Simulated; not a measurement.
# BCl+ (quartet): inputs that go wrong

2 inputs are run for BCl+ (quartet) as typed; the log has to tell whether the result can be used and what must change.

Computed with an electronic-structure code, Gaussian basis. Level: the settings change from run to run.

15 further runs of the same task are left out: 3 that didn't finish, 12 set aside as unsound or not needed.

### Step 1. The system

The geometry is a PBE0/def2-TZVP stationary point (not a proven minimum) of the parent state, kept for this charge and spin.

2 atoms, charge 1, spin multiplicity 4.

Atoms are counted from 1 here; the program's logs count them from 0.

Bond lengths: B1–Cl2 1.697 Å.

### Step 2. Try 1

in.yaml

```yaml
crystal:
  periodic: [false, false, false]
  atoms:
    - {symbol: B, position_ang: [0.000000, 0.000000, 0.000000]}
    - {symbol: Cl, position_ang: [0.000000, 0.000000, 1.696600]}
basis:
  gaussian: {orbitals: STO-3G}
total_charge: 1
magnetization: {spin_polarized: false, initial_magnetization: 3}
correlation: {method: fci, electrons: outside_noble_gas}
multiplicity: 3
```

Launch:

```
$ dft run in.yaml --threads 1 --pin off --events-out ev --progress --plain --max-ram 2393MiB
```

The log of the run:

```text
Error: YAML parse error: error: line 11 column 1: unknown field `multiplicity`, expected one of crystal, accuracy, basis, kpoints, hamiltonian, magnetization, projection, total_charge, correlation, batch, efield, external_charges, scf, relax, neb, saddle, md, ramp, phonons, dielectric, real_time, elastic, magnetic_configurations, gw, evaluate, workflow, output, checkpoint, execution
  --> <input>:11:1
   |
 9 | magnetization: {spin_polarized: false, initial_magnetization: 3}
10 | correlation: {method: fci, electrons: outside_noble_gas}
11 | multiplicity: 3
   | ^ unknown field `multiplicity`, expected one of crystal, accuracy, basis, kpoints, hamiltonian, magnetization, projection, total_charge, correlation, batch, efield, external_charges, scf, relax, neb, saddle, md, ramp, phonons, dielectric, real_time, elastic, magnetic_configurations, gw, evaluate, workflow, output, checkpoint, execution
```

Wall time 0.03 s (1 thread of Arm Neoverse V2, shared host).

Diagnosis: The run was refused. The input holds a key that the program doesn't read here. Fix: remove it or spell it as the reference does.

### Step 3. Try 2

in.yaml

```yaml
crystal:
  periodic: [false, false, false]
  atoms:
    - {symbol: B, position_ang: [0.000000, 0.000000, 0.000000]}
    - {symbol: Cl, position_ang: [0.000000, 0.000000, 1.696600]}
basis:
  gaussian: {orbitals: def2-TZVPP}
total_charge: 1
magnetization: {spin_polarized: false, initial_magnetization: 3}
correlation: {method: ccsdtq, electrons: all}
accuracy: high
output: {forces: true}
```

Same command.

The log of the run:

```text
Functional definition: HF
  name "HF"
  cite "Fock, Z. Phys. 61, 126 (1930) doi:10.1007/BF01340294"
  parent pbe
  exchange = exact_x
  correlation = 0
1002 factors; integrals over basis functions are off by at most 3.7e-9 eV
mean field evaluation 1: about -13159.4285 eV, gradient 1.1e1 eV
mean field evaluation 2: about -13159.4376 eV, gradient 1.1e1 eV
mean field evaluation 4: about -13160.7177 eV, gradient 1.0e0 eV
mean field evaluation 8: about -13160.7230 eV, gradient 1.8e-5 eV
mean field evaluation 16: about -13160.7792 eV, gradient 6.2e-1 eV
mean field evaluation 32: about -13160.5679 eV, gradient 3.3e0 eV
mean field evaluation 64: about -13161.0666 eV, gradient 1.6e-1 eV
mean field evaluation 96: about -13161.0666 eV, gradient 1.7e-5 eV
mean field evaluation 128: about -13161.0703 eV, gradient 3.6e-3 eV
mean field evaluation 160: about -13161.0594 eV, gradient 1.4e-1 eV
mean field evaluation 192: about -13160.7230 eV, gradient 4.2e-4 eV
mean field evaluation 224: about -13161.0666 eV, gradient 4.4e-3 eV
mean field evaluation 256: about -13157.7051 eV, gradient 2.9e-2 eV
mean field evaluation 288: about -13161.0666 eV, gradient 4.3e-2 eV
mean field evaluation 320: about -13157.7048 eV, gradient 2.8e-1 eV
mean field -13161.06661466 eV, -483.6602771975 hartree, gradient 1.9e-8 eV, S^2 3.750000; 11 other end points of the search recorded, 0 dependent functions left out
mean field evaluation 352: about -13161.2584 eV, gradient 5.2e-1 eV
determinant -13161.06661466 eV, -483.6602771975 hartree, with singles and doubles -13171.80851309 eV, -484.0550346835 hartree
determinant -13160.72299122 eV, -483.6476492688 hartree, with singles and doubles -13171.47139135 eV, -484.0426456883 hartree
determinant -13157.70514146 eV, -483.5367453358 hartree, with singles and doubles -13168.64088228 eV, -483.9386263983 hartree
determinant -13161.06661466 eV, -483.6602771975 hartree, with singles and doubles -13171.81479205 eV, -484.0552654313 hartree
determinant -13160.72299122 eV, -483.6476492688 hartree, with singles and doubles -13171.47715054 eV, -484.0428573345 hartree
mean field evaluation 384: about -13161.0666 eV, gradient 1.9e-4 eV
reference -13161.06661466 eV, -483.6602771975 hartree; 12, 9 occupied and 61, 64 virtual orbitals, 1002 factors
```

Run time: 99 s. Hardware: 1 thread of Arm Neoverse V2, shared host.

Diagnosis: The run was cut at its time limit. The job is too large for the time given. Cure: a smaller basis or space, or a lower level; a longer limit helps only where the log shows it near its end.

### Step 4. Summary

```
try                      level                  ended                                                     cause    time
  1                 FCI/STO-3G                refused  the input holds a key that the program doesn't read here  0.03 s
  2  CCSDTQ on ROHF/def2-TZVPP  cut at its time limit                   the job is too large for the time given    99 s
```

1 refused, 1 cut at its time limit.
